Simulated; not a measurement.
**MgF (doublet): wave-function methods side by side at distance F1–Mg2 = 6.092 Å, 6-31G**

How much of the correlation energy of MgF (doublet) does each wave-function method recover here?

Computed with an electronic-structure code, Gaussian basis. Level: 6-31G, core rule «outside noble gas», up to 6 orbitals frozen.

Plan: UHF; CCSD(T) on ROHF; CCSD(T) on UHF; BCCD(T) on ROHF; CISD as a restricted active space (open shells left free, so some higher excitations enter); CCSDT(Q) on ROHF; CCSDT(Q) on UHF; CISDTQ; CCSDTQ on ROHF; CCSDTQ on UHF; CASSCF and MRCISD+Q, 3 electrons in 3 orbitals; CASSCF and NEVPT2, 3 electrons in 3 orbitals; CASSCF and MRCISD+Q, 9 electrons in 8 orbitals; CASSCF and NEVPT2, 9 electrons in 8 orbitals; Full CI.

28 further runs of the same task are left out: 14 for a known fault of the program, 9 that didn't finish, 5 set aside as unsound or not needed. Runs told in other sessions of the task aren't counted.

## 1. The geometry

The geometry derives from a PBE0/def2-TZVP stationary point (not a proven minimum). One bond is set to the value named and the two fragments are kept rigid.

2 atoms, charge 0, spin multiplicity 2.

Atoms are counted from 1 here; the program's logs count them from 0.

No contacts short enough for the rule that draws bonds.

In the tables R marks a restricted open-shell determinant and U an unrestricted one; 'pair' is the active space of 3 electrons in 3 orbitals; 'valence' is the active space of 9 electrons in 8 orbitals; energies count from the table's Hartree-Fock row.

## 2. UHF

in.yaml

```yaml
crystal:
  periodic: [false, false, false]
  atoms:
    - {symbol: F, position_ang: [0.000000, 0.000000, 0.000000]}
    - {symbol: Mg, position_ang: [0.000000, 0.000000, 6.092000]}
basis:
  gaussian: {orbitals: 6-31G}
magnetization: {spin_polarized: true, initial_magnetization: 1}
hamiltonian: {xc: hf}
output: {orbitals: {seedname: orbitals}}
```

Command:

```
$ dft run in.yaml --threads 1 --pin off --events-out ev --progress --plain --max-ram 2393MiB
```

The program printed:

```text
Functional definition: HF
  name "HF"
  cite "Fock, Z. Phys. 61, 126 (1930) doi:10.1007/BF01340294"
  parent pbe
  exchange = exact_x
  correlation = 0
207 factors; integrals over basis functions are off by at most 1.3e-4 eV
mean field evaluation 1: about -8128.1321 eV, gradient 2.8e1 eV
mean field evaluation 2: about -8128.1337 eV, gradient 2.8e1 eV
mean field evaluation 4: about -8127.7123 eV, gradient 3.1e1 eV
mean field evaluation 8: about -8132.4636 eV, gradient 2.7e1 eV
mean field evaluation 16: about -8135.0085 eV, gradient 1.0e-1 eV
mean field evaluation 32: about -8135.0097 eV, gradient 1.7e-3 eV
mean field evaluation 64: about -8135.0096 eV, gradient 1.6e-4 eV
mean field evaluation 96: about -8134.9740 eV, gradient 3.8e-1 eV
mean field evaluation 128: about -8134.6229 eV, gradient 1.9e0 eV
mean field evaluation 160: about -8135.0096 eV, gradient 1.7e-2 eV
mean field evaluation 192: about -8131.8356 eV, gradient 4.9e-1 eV
mean field evaluation 224: about -8135.0096 eV, gradient 8.8e-3 eV
mean field -8135.01041684 eV, -298.9561187106 hartree, gradient 4.5e-6 eV, S^2 0.750909; 3 other end points of the search recorded, 0 dependent functions left out
reference -8135.01041684 eV, -298.9561187106 hartree; 11, 10 occupied and 11, 12 virtual orbitals, 207 factors
Total energy: -8135.01041684 eV, -298.9561187106 hartree
```

It took 0.27 s on 1 thread of INTEL XEON PLATINUM 8581C at 2.30GHz, shared host.

From the report: ⟨S²⟩ of the determinant 0.751 (pure doublet: 0.75).

## 3. CCSD(T) on ROHF

in.yaml

```yaml
crystal:
  periodic: [false, false, false]
  atoms:
    - {symbol: F, position_ang: [0.000000, 0.000000, 0.000000]}
    - {symbol: Mg, position_ang: [0.000000, 0.000000, 6.092000]}
basis:
  gaussian: {orbitals: 6-31G}
magnetization: {spin_polarized: false, initial_magnetization: 1}
correlation: {method: ccsd_t, electrons: outside_noble_gas}
output: {forces: true}
```

Same command.

The program printed, cut to the lines that bear on the results:

```text
Functional definition: HF
  name "HF"
  cite "Fock, Z. Phys. 61, 126 (1930) doi:10.1007/BF01340294"
  parent pbe
[...]
207 factors; integrals over basis functions are off by at most 1.3e-4 eV
[...]
mean field -8134.99294219 eV, -298.9554765291 hartree, gradient 2.9e-11 eV, S^2 0.750000; 8 other end points of the search recorded, 0 dependent functions left out
[...]
determinant -8134.99294219 eV, -298.9554765291 hartree, with singles and doubles -8138.20866313 eV, -299.0736520942 hartree
determinant -8134.99218952 eV, -298.9554488692 hartree, with singles and doubles -8138.20768439 eV, -299.0736161260 hartree
determinant -8134.99294219 eV, -298.9554765291 hartree, with singles and doubles -8138.20871390 eV, -299.0736539598 hartree
determinant -8134.99218952 eV, -298.9554488692 hartree, with singles and doubles -8138.20774968 eV, -299.0736185255 hartree
[...]
6 core orbitals not correlated: weight in the atoms' cores, before any rotation towards them, 1.000 or more for the frozen orbitals, at most 0.000 for the correlated occupied ones
reference -8134.99294219 eV, -298.9554765291 hartree; 5, 4 occupied and 11, 12 virtual orbitals, 207 factors
second order -2.65215937 eV of doubles, -0.00963811 eV of singles
cycle   1  -3.21577296 eV  change   -1.2e-6 eV  update   5.0e-6
[...]
cycle  16  -3.21577402 eV  change   1.6e-10 eV  update  9.1e-10
perturbative correction -0.01232710 eV, -0.0004530127 hartree
[...]
the multipliers restart with 30 DIIS vectors
Total energy: -8138.22104331 eV, -299.0741070574 hartree
Atom 0 at     0.000000     0.000000     0.000000 Å, force     0.000000    -0.000000     0.003437 eV/Å
Atom 1 at     0.000000     0.000000     6.092000 Å, force    -0.000000    -0.000000    -0.003437 eV/Å
Dipole moment:    -0.000000    -0.000000    -0.002674 e Å
```

Wall time 1.8 s (1 thread of INTEL XEON PLATINUM 8581C at 2.30GHz, shared host).

From the report: correlation -3.2281 eV; T1 0.008; largest double amplitude 0.12.

## 4. CCSD(T) on UHF

Edit in.yaml of step 3 so:

```diff
@@ -7,3 +7,3 @@
   gaussian: {orbitals: 6-31G}
-magnetization: {spin_polarized: false, initial_magnetization: 1}
+magnetization: {spin_polarized: true, initial_magnetization: 1}
 correlation: {method: ccsd_t, electrons: outside_noble_gas}
```

Launched as before.

The program printed, cut to the lines that bear on the results:

```text
Functional definition: HF
  name "HF"
  cite "Fock, Z. Phys. 61, 126 (1930) doi:10.1007/BF01340294"
  parent pbe
[...]
207 factors; integrals over basis functions are off by at most 1.3e-4 eV
[...]
mean field -8135.01041684 eV, -298.9561187106 hartree, gradient 9.3e-7 eV, S^2 0.750909; 33 other end points of the search recorded, 0 dependent functions left out
determinant -8135.01041684 eV, -298.9561187106 hartree, with singles and doubles -8138.20899287 eV, -299.0736642119 hartree
determinant -8135.00964121 eV, -298.9560902069 hartree, with singles and doubles -8138.20801101 eV, -299.0736281290 hartree
determinant -8133.16676873 eV, -298.8883658925 hartree, with singles and doubles -8135.50542716 eV, -298.9743100045 hartree
determinant -8133.16466958 eV, -298.8882887500 hartree, with singles and doubles -8135.50169014 eV, -298.9741726717 hartree
[...]
determinant -8135.00964121 eV, -298.9560902069 hartree, with singles and doubles -8138.20809625 eV, -299.0736312616 hartree
6 core orbitals not correlated: weight in the atoms' cores, before any rotation towards them, 1.000 or more for the frozen orbitals, at most 0.000 for the correlated occupied ones
reference -8135.01041684 eV, -298.9561187106 hartree; 5, 4 occupied and 11, 12 virtual orbitals, 207 factors
second order -2.65043749 eV of doubles, -0.00000000 eV of singles
cycle   1  -3.19864440 eV  change   -1.1e-6 eV  update   5.0e-6
[...]
cycle   4  -3.19864528 eV  change  -3.8e-10 eV  update  8.8e-10
perturbative correction -0.01227796 eV, -0.0004512067 hartree
[...]
Total energy: -8138.22134007 eV, -299.0741179631 hartree
Atom 0 at     0.000000     0.000000     0.000000 Å, force     0.000000     0.000000     0.003437 eV/Å
Atom 1 at     0.000000     0.000000     6.092000 Å, force    -0.000000     0.000000    -0.003437 eV/Å
Dipole moment:    -0.000000    -0.000000    -0.002674 e Å
```

Wall time 1.6 s (1 thread of INTEL XEON PLATINUM 8581C at 2.30GHz, shared host).

From the report: ⟨S²⟩ of the determinant 0.751 (pure doublet: 0.75); correlation -3.2109 eV; T1 0.006; largest double amplitude 0.12.

## 5. BCCD(T) on ROHF

in.yaml

```yaml
crystal:
  periodic: [false, false, false]
  atoms:
    - {symbol: F, position_ang: [0.000000, 0.000000, 0.000000]}
    - {symbol: Mg, position_ang: [0.000000, 0.000000, 6.092000]}
basis:
  gaussian: {orbitals: 6-31G}
magnetization: {spin_polarized: false, initial_magnetization: 1}
correlation: {method: bccd_t, electrons: outside_noble_gas}
```

The command is unchanged.

The program printed, cut to the lines that bear on the results:

```text
Functional definition: HF
  name "HF"
  cite "Fock, Z. Phys. 61, 126 (1930) doi:10.1007/BF01340294"
  parent pbe
[...]
207 factors; integrals over basis functions are off by at most 1.3e-4 eV
[...]
mean field -8134.99294219 eV, -298.9554765291 hartree, gradient 2.9e-11 eV, S^2 0.750000; 8 other end points of the search recorded, 0 dependent functions left out
[...]
determinant -8134.99294219 eV, -298.9554765291 hartree, with singles and doubles -8138.20866313 eV, -299.0736520942 hartree
determinant -8134.99218952 eV, -298.9554488692 hartree, with singles and doubles -8138.20768439 eV, -299.0736161260 hartree
determinant -8134.99294219 eV, -298.9554765291 hartree, with singles and doubles -8138.20871390 eV, -299.0736539598 hartree
determinant -8134.99218952 eV, -298.9554488692 hartree, with singles and doubles -8138.20774968 eV, -299.0736185255 hartree
[...]
6 core orbitals not correlated: weight in the atoms' cores, before any rotation towards them, 1.000 or more for the frozen orbitals, at most 0.000 for the correlated occupied ones
reference -8134.99294219 eV, -298.9554765291 hartree; 5, 4 occupied and 11, 12 virtual orbitals, 207 factors
second order -2.65215937 eV of doubles, -0.00963811 eV of singles
cycle   1  -3.21446531 eV  change    1.3e-3 eV  update   2.5e-3
[...]
cycle   5  -3.21285788 eV  change    2.5e-6 eV  update   3.5e-6
perturbative correction -0.01541878 eV, -0.0005666298 hartree
Total energy: -8138.22121885 eV, -299.0741135081 hartree
```

Wall time 0.9 s (1 thread of INTEL XEON PLATINUM 8581C at 2.30GHz, shared host).

From the report: correlation -3.2283 eV; largest double amplitude 0.12.

## 6. CISD as a restricted active space (open shells left free, so some higher excitations enter)

Edit in.yaml of step 5 so:

```diff
@@ -8,2 +8,2 @@
 magnetization: {spin_polarized: false, initial_magnetization: 1}
-correlation: {method: bccd_t, electrons: outside_noble_gas}
+correlation: {active_space: {ras: {orbitals: [4, 1, 11], electrons: 9, max_holes: 2, max_particles: 2}, fixed_orbitals: true}}
```

The command is unchanged.

The program printed:

```text
Functional definition: HF
  name "HF"
  cite "Fock, Z. Phys. 61, 126 (1930) doi:10.1007/BF01340294"
  parent pbe
  exchange = exact_x
  correlation = 0
207 factors; integrals over basis functions are off by at most 1.3e-4 eV
mean field evaluation 1: about -8128.0900 eV, gradient 4.0e1 eV
mean field evaluation 2: about -8128.0900 eV, gradient 4.0e1 eV
mean field evaluation 4: about -8127.6667 eV, gradient 4.4e1 eV
mean field evaluation 8: about -8133.3340 eV, gradient 2.9e1 eV
mean field evaluation 16: about -8134.9929 eV, gradient 5.5e-6 eV
mean field evaluation 32: about -8134.9913 eV, gradient 4.2e-2 eV
mean field evaluation 64: about -8134.9925 eV, gradient 2.8e-3 eV
mean field evaluation 96: about -8134.9922 eV, gradient 3.4e-2 eV
mean field -8134.99294219 eV, -298.9554765291 hartree, gradient 2.9e-11 eV, S^2 0.750000; 7 other end points of the search recorded, 0 dependent functions left out
reference -8134.99294219 eV, -298.9554765291 hartree; 11, 10 occupied and 11, 12 virtual orbitals, 207 factors
state -8138.00621536 eV, -299.0662122758 hartree
Total energy: -8138.00621536 eV, -299.0662122758 hartree
```

Wall time 0.54 s (1 thread of INTEL XEON PLATINUM 8581C at 2.30GHz, shared host).

From the report: 1,524 determinants.

## 7. CCSDT(Q) on ROHF

Edit in.yaml of step 6 so:

```diff
@@ -8,2 +8,2 @@
 magnetization: {spin_polarized: false, initial_magnetization: 1}
-correlation: {active_space: {ras: {orbitals: [4, 1, 11], electrons: 9, max_holes: 2, max_particles: 2}, fixed_orbitals: true}}
+correlation: {method: ccsdt_q, electrons: outside_noble_gas}
```

Same command.

The program printed, cut to the lines that bear on the results:

```text
Functional definition: HF
  name "HF"
  cite "Fock, Z. Phys. 61, 126 (1930) doi:10.1007/BF01340294"
  parent pbe
[...]
351 factors; integrals over basis functions are off by at most 8.0e-8 eV
[...]
mean field -8134.99294411 eV, -298.9554765998 hartree, gradient 3.2e-11 eV, S^2 0.750000; 8 other end points of the search recorded, 0 dependent functions left out
[...]
determinant -8134.99294411 eV, -298.9554765998 hartree, with singles and doubles -8138.20872447 eV, -299.0736543482 hartree
determinant -8134.99219114 eV, -298.9554489287 hartree, with singles and doubles -8138.20774562 eV, -299.0736183761 hartree
determinant -8134.99294411 eV, -298.9554765998 hartree, with singles and doubles -8138.20877533 eV, -299.0736562172 hartree
determinant -8134.99219114 eV, -298.9554489287 hartree, with singles and doubles -8138.20781093 eV, -299.0736207763 hartree
6 core orbitals not correlated: weight in the atoms' cores, before any rotation towards them, 1.000 or more for the frozen orbitals, at most 0.000 for the correlated occupied ones
reference -8134.99294411 eV, -298.9554765998 hartree; 5, 4 occupied and 11, 12 virtual orbitals, 351 factors
second order -2.65222909 eV of doubles, -0.00963811 eV of singles
cycle   1  -2.99674332 eV  change   -3.3e-1 eV  update   7.5e-2
[...]
cycle  17  -3.22981405 eV  change   -1.6e-8 eV  update   1.1e-6
perturbative correction -0.00170500 eV, -0.0000626577 hartree
Total energy: -8138.22446316 eV, -299.0742327344 hartree
```

It took 3.1 s on 1 thread of INTEL XEON PLATINUM 8581C at 2.30GHz, shared host.

From the report: correlation -3.2315 eV; T1 0.007; largest double amplitude 0.12.

## 8. CCSDT(Q) on UHF

Edit in.yaml of step 7 so:

```diff
@@ -7,3 +7,3 @@
   gaussian: {orbitals: 6-31G}
-magnetization: {spin_polarized: false, initial_magnetization: 1}
+magnetization: {spin_polarized: true, initial_magnetization: 1}
 correlation: {method: ccsdt_q, electrons: outside_noble_gas}
```

The command is unchanged.

The program printed:

```text
Functional definition: HF
  name "HF"
  cite "Fock, Z. Phys. 61, 126 (1930) doi:10.1007/BF01340294"
  parent pbe
  exchange = exact_x
  correlation = 0
351 factors; integrals over basis functions are off by at most 8.0e-8 eV
mean field evaluation 1: about -8128.1321 eV, gradient 2.8e1 eV
mean field evaluation 2: about -8128.1337 eV, gradient 2.8e1 eV
mean field evaluation 4: about -8127.7122 eV, gradient 3.1e1 eV
mean field evaluation 8: about -8132.4634 eV, gradient 2.7e1 eV
mean field evaluation 16: about -8135.0085 eV, gradient 1.0e-1 eV
mean field evaluation 32: about -8135.0097 eV, gradient 1.7e-3 eV
mean field evaluation 64: about -8134.8128 eV, gradient 6.6e0 eV
mean field evaluation 96: about -8135.0096 eV, gradient 1.6e-4 eV
mean field evaluation 128: about -8135.0104 eV, gradient 5.4e-2 eV
mean field evaluation 160: about -8134.8700 eV, gradient 1.2e0 eV
mean field evaluation 192: about -8133.1570 eV, gradient 7.5e-1 eV
mean field evaluation 224: about -8134.2908 eV, gradient 3.0e0 eV
mean field evaluation 256: about -8135.0096 eV, gradient 5.9e-3 eV
mean field evaluation 288: about -8133.1646 eV, gradient 9.8e-2 eV
mean field evaluation 320: about -8133.1668 eV, gradient 2.0e-3 eV
mean field evaluation 352: about -8133.1605 eV, gradient 6.5e-3 eV
mean field evaluation 384: about -8131.8421 eV, gradient 1.0e-3 eV
mean field evaluation 416: about -8131.8382 eV, gradient 2.6e-2 eV
mean field evaluation 448: about -8131.8329 eV, gradient 6.3e-2 eV
mean field evaluation 480: about -8131.8192 eV, gradient 7.6e-1 eV
mean field evaluation 512: about -8135.0104 eV, gradient 1.7e-2 eV
mean field evaluation 544: about -8133.1647 eV, gradient 3.5e-4 eV
mean field evaluation 576: about -8133.1314 eV, gradient 1.4e0 eV
mean field evaluation 608: about -8133.1598 eV, gradient 2.6e-1 eV
mean field evaluation 640: about -8131.8380 eV, gradient 4.9e-3 eV
mean field evaluation 672: about -8131.8356 eV, gradient 4.9e-1 eV
mean field evaluation 704: about -8131.8368 eV, gradient 5.1e-3 eV
mean field evaluation 736: about -8135.0096 eV, gradient 1.2e-6 eV
mean field evaluation 768: about -8133.0939 eV, gradient 2.6e0 eV
mean field evaluation 800: about -8131.8386 eV, gradient 8.5e-2 eV
mean field evaluation 832: about -8131.8367 eV, gradient 8.9e-2 eV
mean field evaluation 864: about -8131.9795 eV, gradient 1.7e0 eV
mean field evaluation 896: about -8131.8330 eV, gradient 7.1e-3 eV
mean field evaluation 928: about -8131.8105 eV, gradient 1.3e-1 eV
mean field -8135.01041877 eV, -298.9561187816 hartree, gradient 9.4e-7 eV, S^2 0.750909; 31 other end points of the search recorded, 0 dependent functions left out
determinant -8135.01041877 eV, -298.9561187816 hartree, with singles and doubles -8138.20905435 eV, -299.0736664713 hartree
determinant -8135.00964283 eV, -298.9560902665 hartree, with singles and doubles -8138.20807202 eV, -299.0736303713 hartree
determinant -8133.16678530 eV, -298.8883665012 hartree, with singles and doubles -8135.50549356 eV, -298.9743124445 hartree
determinant -8133.16468336 eV, -298.8882892566 hartree, with singles and doubles -8135.50175379 eV, -298.9741750108 hartree
determinant -8133.16370026 eV, -298.8882531282 hartree, with singles and doubles -8135.50074932 eV, -298.9741380972 hartree
determinant -8133.16047052 eV, -298.8881344374 hartree, with singles and doubles -8135.49726986 eV, -298.9740102291 hartree
determinant -8133.16013798 eV, -298.8881222168 hartree, with singles and doubles -8135.49704257 eV, -298.9740018764 hartree
determinant -8131.84212181 eV, -298.8396860159 hartree, with singles and doubles -8135.34245862 eV, -298.9683210212 hartree
determinant -8131.83815757 eV, -298.8395403327 hartree, with singles and doubles -8135.35317184 eV, -298.9687147246 hartree
determinant -8131.83802054 eV, -298.8395352972 hartree, with singles and doubles -8135.50595550 eV, -298.9743294208 hartree
determinant -8131.83795132 eV, -298.8395327534 hartree, with singles and doubles -8135.61385305 eV, -298.9782945826 hartree
determinant -8131.83678240 eV, -298.8394897964 hartree, with singles and doubles -8135.56390687 eV, -298.9764590942 hartree
determinant -8131.83299997 eV, -298.8393507946 hartree, with singles and doubles -8135.62253006 eV, -298.9786134566 hartree
determinant -8131.83296420 eV, -298.8393494799 hartree, with singles and doubles -8135.63146615 eV, -298.9789418518 hartree
determinant -8131.83203499 eV, -298.8393153322 hartree, with singles and doubles -8135.30856372 eV, -298.9670754066 hartree
determinant -8131.83179348 eV, -298.8393064568 hartree, with singles and doubles -8135.30391163 eV, -298.9669044453 hartree
determinant -8135.01041877 eV, -298.9561187816 hartree, with singles and doubles -8138.20912163 eV, -299.0736689438 hartree
determinant -8135.00964283 eV, -298.9560902665 hartree, with singles and doubles -8138.20815734 eV, -299.0736335065 hartree
6 core orbitals not correlated: weight in the atoms' cores, before any rotation towards them, 1.000 or more for the frozen orbitals, at most 0.000 for the correlated occupied ones
reference -8135.01041877 eV, -298.9561187816 hartree; 5, 4 occupied and 11, 12 virtual orbitals, 351 factors
second order -2.65050720 eV of doubles, -0.00000000 eV of singles
cycle   1  -2.98075204 eV  change   -3.3e-1 eV  update   7.5e-2
cycle   2  -3.21914047 eV  change   -2.4e-1 eV  update   3.4e-2
cycle   3  -3.21428745 eV  change    4.9e-3 eV  update   4.3e-3
cycle   4  -3.21191712 eV  change    2.4e-3 eV  update   1.1e-3
cycle   5  -3.21237407 eV  change   -4.6e-4 eV  update   2.9e-4
cycle   6  -3.21261911 eV  change   -2.5e-4 eV  update   1.3e-4
cycle   7  -3.21261298 eV  change    6.1e-6 eV  update   5.4e-5
cycle   8  -3.21260871 eV  change    4.3e-6 eV  update   2.8e-5
cycle   9  -3.21262934 eV  change   -2.1e-5 eV  update   1.4e-5
cycle  10  -3.21263046 eV  change   -1.1e-6 eV  update   1.0e-5
cycle  11  -3.21263312 eV  change   -2.7e-6 eV  update   7.3e-6
cycle  12  -3.21262883 eV  change    4.3e-6 eV  update   3.1e-6
cycle  13  -3.21262669 eV  change    2.1e-6 eV  update   2.0e-6
cycle  14  -3.21262685 eV  change   -1.6e-7 eV  update   1.5e-6
cycle  15  -3.21262730 eV  change   -4.5e-7 eV  update   1.6e-6
cycle  16  -3.21262754 eV  change   -2.4e-7 eV  update   1.5e-6
cycle  17  -3.21262764 eV  change   -9.9e-8 eV  update   1.2e-6
cycle  18  -3.21262773 eV  change   -9.2e-8 eV  update   9.8e-7
perturbative correction -0.00170185 eV, -0.0000625418 hartree
Total energy: -8138.22474835 eV, -299.0742432148 hartree
```

It took 3.4 s on 1 thread of INTEL XEON PLATINUM 8581C at 2.30GHz, shared host.

From the report: ⟨S²⟩ of the determinant 0.751 (pure doublet: 0.75); correlation -3.2143 eV; T1 0.006; largest double amplitude 0.12.

## 9. CISDTQ

in.yaml

```yaml
crystal:
  periodic: [false, false, false]
  atoms:
    - {symbol: F, position_ang: [0.000000, 0.000000, 0.000000]}
    - {symbol: Mg, position_ang: [0.000000, 0.000000, 6.092000]}
basis:
  gaussian: {orbitals: 6-31G}
magnetization: {spin_polarized: false, initial_magnetization: 1}
correlation: {active_space: {ras: {orbitals: [4, 1, 11], electrons: 9, max_holes: 4, max_particles: 4}, fixed_orbitals: true}}
```

Launched as before.

The program printed:

```text
Functional definition: HF
  name "HF"
  cite "Fock, Z. Phys. 61, 126 (1930) doi:10.1007/BF01340294"
  parent pbe
  exchange = exact_x
  correlation = 0
207 factors; integrals over basis functions are off by at most 1.3e-4 eV
mean field evaluation 1: about -8128.0900 eV, gradient 4.0e1 eV
mean field evaluation 2: about -8128.0900 eV, gradient 4.0e1 eV
mean field evaluation 4: about -8127.6667 eV, gradient 4.4e1 eV
mean field evaluation 8: about -8133.3340 eV, gradient 2.9e1 eV
mean field evaluation 16: about -8134.9929 eV, gradient 5.5e-6 eV
mean field evaluation 32: about -8134.9913 eV, gradient 4.2e-2 eV
mean field evaluation 64: about -8134.9925 eV, gradient 2.8e-3 eV
mean field evaluation 96: about -8134.9922 eV, gradient 3.4e-2 eV
mean field -8134.99294219 eV, -298.9554765291 hartree, gradient 2.9e-11 eV, S^2 0.750000; 7 other end points of the search recorded, 0 dependent functions left out
reference -8134.99294219 eV, -298.9554765291 hartree; 11, 10 occupied and 11, 12 virtual orbitals, 207 factors
state -8138.21864272 eV, -299.0740188373 hartree
Total energy: -8138.21864272 eV, -299.0740188373 hartree
```

It took 4 s on 1 thread of INTEL XEON PLATINUM 8581C at 2.30GHz, shared host.

From the report: 130,736 determinants.

(Continued in part 2 of 2.)

Hardware used for the timed runs behind this: one thread of Intel Xeon Platinum 8581C. The machines were shared with other jobs. The program was a development build.
